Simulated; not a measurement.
# CHSi2 (quartet): correlated methods under varied settings, part 2 of 2

Gaussian basis; the settings change from run to run. The steps go on from the part before.

## Step 7: BCCD on ROHF/6-31G

in.yaml reads:

```yaml
crystal:
  periodic: [false, false, false]
  atoms:
    - {symbol: C, position_ang: [0.000000, -1.033304, 0.000000]}
    - {symbol: Si, position_ang: [0.000000, 0.258963, 1.213707]}
    - {symbol: Si, position_ang: [0.000000, 0.258963, -1.213707]}
    - {symbol: H, position_ang: [0.000000, -2.118684, 0.000000]}
basis:
  gaussian: {orbitals: 6-31G}
magnetization: {spin_polarized: false, initial_magnetization: 3}
correlation: {method: bccd, electrons: valence, diis_vectors: 1}
scf: {lower_state_search: full}
```

On the command line:

```console
> dft run in.yaml --threads 1 --pin off --events-out ev --progress --plain --max-ram 2393MiB
```

Output (excerpt; [...] marks lines left out):

```text
Functional definition: HF
  name "HF"
  cite "Fock, Z. Phys. 61, 126 (1930) doi:10.1007/BF01340294"
  parent pbe
[...]
439 factors; integrals over basis functions are off by at most 2.4e-4 eV
[...]
mean field -16762.62450481 eV, -616.0150884368 hartree, gradient 2.1e-6 eV, S^2 3.750000; 34 other end points of the search recorded, 0 dependent functions left out
[...]
determinant -16762.62450481 eV, -616.0150884368 hartree, with singles and doubles -16768.11129726 eV, -616.2167243402 hartree
determinant -16762.27824777 eV, -616.0023637253 hartree, with singles and doubles -16768.19244850 eV, -616.2197065932 hartree
determinant -16762.08329982 eV, -615.9951995204 hartree, with singles and doubles -16766.65090509 eV, -616.1630559178 hartree
determinant -16761.94673493 eV, -615.9901808531 hartree, with singles and doubles -16766.66809115 eV, -616.1636874938 hartree
[...]
determinant -16759.24418186 eV, -615.8908638596 hartree, with singles and doubles -16765.32083735 eV, -616.1141768298 hartree
determinant -16762.62450481 eV, -616.0150884368 hartree, with singles and doubles -16768.14458548 eV, -616.2179476596 hartree
determinant -16762.27824777 eV, -616.0023637253 hartree, with singles and doubles -16768.19205222 eV, -616.2196920303 hartree
11 core orbitals not correlated: weight in the atoms' cores, before any rotation towards them, 1.000 or more for the frozen orbitals, at most 0.000 for the correlated occupied ones
reference -16762.27824777 eV, -616.0023637253 hartree; 8, 5 occupied and 18, 21 virtual orbitals, 439 factors
second order -5.30201188 eV of doubles, -0.17034774 eV of singles
cycle   1  -5.91026400 eV  change    3.5e-3 eV  update   1.1e-2
[...]
cycle  20  -5.91358166 eV  change    7.8e-6 eV  update   1.5e-5
WARN: the results are in doubt because among natural orbitals full CI differs from the method by -0.091 eV
Total energy: -16768.19182943 eV, -616.2196838430 hartree
In doubt: among natural orbitals full CI differs from the method by -0.091 eV
```

Wall time 37 s (1 thread of Intel Xeon at 2.50GHz, shared host).

From the report: correlation -5.9136 eV; largest double amplitude 0.12. The program marks this result as in doubt; its last lines say why.

## Step 8: MP2 on ROHF/6-31G*

in.yaml: that of step 7 with these lines changed.

```diff
@@ -8,5 +8,5 @@
 basis:
-  gaussian: {orbitals: 6-31G}
+  gaussian: {orbitals: "6-31G*"}
 magnetization: {spin_polarized: false, initial_magnetization: 3}
-correlation: {method: bccd, electrons: valence, diis_vectors: 1}
-scf: {lower_state_search: full}
+correlation: {method: mp2, electrons: outside_noble_gas}
+output: {forces: true}
```

The command is unchanged.

Output (excerpt; [...] marks lines left out):

```text
Functional definition: HF
  name "HF"
  cite "Fock, Z. Phys. 61, 126 (1930) doi:10.1007/BF01340294"
  parent pbe
[...]
506 factors; integrals over basis functions are off by at most 9.5e-4 eV
[...]
mean field -16764.31896335 eV, -616.0773586397 hartree, gradient 2.3e-6 eV, S^2 3.750000; 24 other end points of the search recorded, 0 dependent functions left out
[...]
11 core orbitals not correlated: weight in the atoms' cores, before any rotation towards them, 1.000 or more for the frozen orbitals, at most 0.000 for the correlated occupied ones
reference -16764.31896335 eV, -616.0773586397 hartree; 8, 5 occupied and 36, 39 virtual orbitals, 506 factors
second order -7.16310684 eV of doubles, -0.06362495 eV of singles
[...]
WARN: the results are in doubt because the forces break the atoms' symmetry
Total energy: -16771.54569515 eV, -616.3429361347 hartree
Atom 0 at     0.000000    -1.033304     0.000000 Å, force    -0.000000    -1.634823     2.480888 eV/Å
Atom 1 at     0.000000     0.258963     1.213707 Å, force     0.000000     0.020855    -0.603388 eV/Å
Atom 2 at     0.000000     0.258963    -1.213707 Å, force    -0.000000     1.733092    -1.403159 eV/Å
Atom 3 at     0.000000    -2.118684     0.000000 Å, force     0.000000    -0.119125    -0.474341 eV/Å
Dipole moment:     0.000000    -0.164751     0.014265 e Å
In doubt: the forces break the atoms' symmetry
```

It took 30 s on 1 thread of Intel Xeon at 2.50GHz, shared host.

Mind the lines of doubt at the end of the log.

## Step 9: BCCD on UHF/STO-3G

in.yaml: that of step 8 with these lines changed.

```diff
@@ -8,5 +8,6 @@
 basis:
-  gaussian: {orbitals: "6-31G*"}
-magnetization: {spin_polarized: false, initial_magnetization: 3}
-correlation: {method: mp2, electrons: outside_noble_gas}
-output: {forces: true}
+  gaussian: {orbitals: STO-3G}
+magnetization: {spin_polarized: true, initial_magnetization: 3}
+correlation: {method: bccd, electrons: valence}
+accuracy: high
+scf: {omitted_lower_state_checks: [cluster_reference]}
```

The command is unchanged.

Output:

```text
Functional definition: HF
  name "HF"
  cite "Fock, Z. Phys. 61, 126 (1930) doi:10.1007/BF01340294"
  parent pbe
  exchange = exact_x
  correlation = 0
these checks for a lower state are left out or cut short: cluster_reference
446 factors; integrals over basis functions are off by at most 3.5e-9 eV
mean field evaluation 1: about -16568.2198 eV, gradient 6.0e0 eV
mean field evaluation 2: about -16568.2655 eV, gradient 6.0e0 eV
mean field evaluation 4: about -16569.0955 eV, gradient 2.9e0 eV
mean field evaluation 8: about -16569.8119 eV, gradient 1.0e0 eV
mean field evaluation 16: about -16569.8367 eV, gradient 6.3e-2 eV
mean field evaluation 32: about -16569.8368 eV, gradient 8.0e-8 eV
mean field evaluation 64: about -16569.8368 eV, gradient 2.9e-4 eV
mean field evaluation 96: about -16569.8367 eV, gradient 8.9e-2 eV
mean field evaluation 128: about -16567.6383 eV, gradient 1.2e-4 eV
mean field evaluation 160: about -16566.2672 eV, gradient 9.5e0 eV
mean field evaluation 192: about -16568.8125 eV, gradient 2.6e-2 eV
mean field -16569.93737273 eV, -608.9339669409 hartree, gradient 5.6e-8 eV, S^2 4.266113; 17 other end points of the search recorded, 0 dependent functions left out
11 core orbitals not correlated: weight in the atoms' cores, before any rotation towards them, 1.000 or more for the frozen orbitals, at most 0.000 for the correlated occupied ones
reference -16569.93737273 eV, -608.9339669409 hartree; 8, 5 occupied and 5, 8 virtual orbitals, 446 factors
second order -2.59066427 eV of doubles, -0.00000000 eV of singles
cycle   1  -3.12903660 eV  change   -5.4e-1 eV  update   1.1e-1
cycle   2  -3.74798930 eV  change   -6.2e-1 eV  update   7.9e-2
cycle   3  -3.95647923 eV  change   -2.1e-1 eV  update   5.7e-2
cycle   4  -4.03419116 eV  change   -7.8e-2 eV  update   4.1e-2
cycle   5  -4.06277564 eV  change   -2.9e-2 eV  update   2.2e-2
cycle   6  -4.02291213 eV  change    4.0e-2 eV  update   1.4e-2
cycle   7  -4.05960014 eV  change   -3.7e-2 eV  update   9.3e-3
cycle   8  -4.02546185 eV  change    3.4e-2 eV  update   7.7e-3
cycle   9  -4.06504699 eV  change   -4.0e-2 eV  update   6.5e-3
cycle  10  -4.06711240 eV  change   -2.1e-3 eV  update   5.0e-3
cycle  11  -4.06436476 eV  change    2.7e-3 eV  update   3.6e-3
cycle  12  -4.05299423 eV  change    1.1e-2 eV  update   2.5e-3
cycle  13  -4.05017392 eV  change    2.8e-3 eV  update   1.4e-3
cycle  14  -4.05184397 eV  change   -1.7e-3 eV  update   7.8e-4
cycle  15  -4.05113174 eV  change    7.1e-4 eV  update   4.3e-4
cycle  16  -4.05033827 eV  change    7.9e-4 eV  update   2.3e-4
cycle  17  -4.05066510 eV  change   -3.3e-4 eV  update   1.3e-4
cycle  18  -4.05032946 eV  change    3.4e-4 eV  update   6.6e-5
cycle  19  -4.05046802 eV  change   -1.4e-4 eV  update   3.7e-5
cycle  20  -4.05050451 eV  change   -3.6e-5 eV  update   1.7e-5
cycle  21  -4.05052380 eV  change   -1.9e-5 eV  update   9.3e-6
cycle  22  -4.05053036 eV  change   -6.6e-6 eV  update   3.9e-6
cycle  23  -4.05053412 eV  change   -3.8e-6 eV  update   1.6e-6
cycle  24  -4.05053606 eV  change   -1.9e-6 eV  update   8.7e-7
cycle  25  -4.05053667 eV  change   -6.0e-7 eV  update   4.6e-7
cycle  26  -4.05053692 eV  change   -2.6e-7 eV  update   2.8e-7
cycle  27  -4.05053694 eV  change   -2.3e-8 eV  update   1.9e-7
cycle  28  -4.05053735 eV  change   -4.0e-7 eV  update   1.2e-7
cycle  29  -4.05053726 eV  change    8.1e-8 eV  update   9.5e-8
cycle  30  -4.05053738 eV  change   -1.1e-7 eV  update   5.5e-8
cycle  31  -4.05053689 eV  change    4.9e-7 eV  update   2.2e-7
cycle  32  -4.05053662 eV  change    2.7e-7 eV  update   1.6e-7
cycle  33  -4.05053656 eV  change    6.0e-8 eV  update   6.7e-8
cycle  34  -4.05053662 eV  change   -6.0e-8 eV  update   3.6e-8
cycle  35  -4.05053663 eV  change   -3.1e-9 eV  update   2.1e-8
cycle  36  -4.05053662 eV  change    3.7e-9 eV  update   1.3e-8
cycle  37  -4.05053663 eV  change   -6.5e-9 eV  update   7.6e-9
cycle  38  -4.05053664 eV  change   -9.3e-9 eV  update   5.1e-9
cycle  39  -4.05053664 eV  change   -3.7e-9 eV  update   3.3e-9
cycle  40  -4.05053664 eV  change   9.5e-10 eV  update   2.0e-9
cycle  41  -4.05053664 eV  change    1.3e-9 eV  update   1.4e-9
cycle  42  -4.05053664 eV  change    1.1e-9 eV  update  8.6e-10
cycle  43  -4.05053664 eV  change   7.7e-10 eV  update  4.6e-10
cycle  44  -4.05053664 eV  change   2.2e-10 eV  update  2.1e-10
WARN: the results are in doubt because among natural orbitals full CI differs from the method by -0.158 eV
Total energy: -16573.98790937 eV, -609.0828214168 hartree
In doubt: among natural orbitals full CI differs from the method by -0.158 eV
Checks for a lower state left out: cluster_reference
```

Wall time 5 s (1 thread of Intel Xeon at 2.50GHz, shared host).

From the report: ⟨S²⟩ of the determinant 4.266 (pure quartet: 3.75); correlation -4.0505 eV; largest double amplitude 0.16. The determinant is far from a pure spin state, so its energy mixes those of several spin states (harmless only where they are near-degenerate, as at dissociation). Mind the lines of doubt at the end of the log.

## Step 10: MP2 on UHF/cc-pVDZ

in.yaml: that of step 9 with these lines changed.

```diff
@@ -8,6 +8,4 @@
 basis:
-  gaussian: {orbitals: STO-3G}
+  gaussian: {orbitals: cc-pVDZ}
 magnetization: {spin_polarized: true, initial_magnetization: 3}
-correlation: {method: bccd, electrons: valence}
-accuracy: high
-scf: {omitted_lower_state_checks: [cluster_reference]}
+correlation: {method: mp2, electrons: outside_noble_gas}
```

Launched as before.

Output (excerpt; [...] marks lines left out):

```text
Functional definition: HF
  name "HF"
  cite "Fock, Z. Phys. 61, 126 (1930) doi:10.1007/BF01340294"
  parent pbe
[...]
546 factors; integrals over basis functions are off by at most 1.5e-3 eV
[...]
mean field -16765.59707626 eV, -616.1243284226 hartree, gradient 5.5e-6 eV, S^2 4.066697; 24 other end points of the search recorded, 0 dependent functions left out
11 core orbitals not correlated: weight in the atoms' cores, before any rotation towards them, 1.000 or more for the frozen orbitals, at most 0.000 for the correlated occupied ones
reference -16765.59707626 eV, -616.1243284226 hartree; 8, 5 occupied and 36, 39 virtual orbitals, 546 factors
second order -6.95415651 eV of doubles, -0.00000000 eV of singles
Total energy: -16772.55123277 eV, -616.3798889607 hartree
```

Run time: 19 s. Hardware: 1 thread of Intel Xeon at 2.50GHz, shared host.

From the report: ⟨S²⟩ of the determinant 4.067 (pure quartet: 3.75).

## Step 11: All runs side by side

 † marks a result that the program doubts.

```csv
level,correlated,functions,energy (eV),time
MP2 on UHF/6-31G*,outside noble gas,55,-16771.1742,2.1 s
CCSD on UHF/cc-pVDZ,outside noble gas,55,-16773.8074,7.5 s
"MRCISD+Q(relaxed)(5,4)/6-31G †",valence,37,-16768.1187,4.6 s
BCCD on ROHF/cc-pVDZ †,outside noble gas,55,-16773.7961,76 s
HF/6-31G*,,55,-16764.6282,9.5 s
BCCD on ROHF/6-31G †,valence,37,-16768.1918,37 s
MP2 on ROHF/6-31G* †,outside noble gas,55,-16771.5457,30 s
BCCD on UHF/STO-3G †,valence,24,-16573.9879,5 s
MP2 on UHF/cc-pVDZ,outside noble gas,55,-16772.5512,19 s
```

## Step 12: Outcome

What follows sums up all 2 parts.

```
quantity                         value
    runs                             9
quickest      MP2 on UHF/6-31G*, 2.1 s
 slowest  BCCD on ROHF/cc-pVDZ †, 76 s
```

**Reading.** Total energies in different bases, with other cores or another treatment of relativity can't be set against each other. BCCD on ROHF/cc-pVDZ † took 36 times as long as MP2 on UHF/6-31G*; the jobs differ in more than the method.
